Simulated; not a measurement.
Question: InSe in space group P6_3/mmc (No. 194; In on 4f, Se on 4f) is relaxed with PBE+D3(BJ) in a plane-wave PAW code. What lattice parameters of the conventional cell result?

Answer: a = 4.032 Å, c = 16.766 Å.

Question: Give the free coordinates with the occupied sites.

Answer: In one choice of origin and axes:

```tsv
atom	site	symmetry	x	y	z
In	4f	3m.	0.3333	0.6667	0.3333
Se	4f	3m.	0.6667	0.3333	0.0899
```

Question: Is it a metal or does it have a gap at this level?

Answer: A gap of 0.37 eV, direct.

Measured, for comparison: gap (eV) 1.17 [temperature not stated; as given in Sangtae Kim, Miso Lee, Changho Hong et al., Scientific Data (2020), doi:10.1038/s41597-020-00723-8] against 0.37 (0.34 with spin–orbit coupling). The calculation is for a static lattice.

The PBE+D3(BJ) relaxation kept the symmetry of its start. Spin–orbit coupling is left out wherever it is not named.

Potentials: the later of the program's two PAW sets.
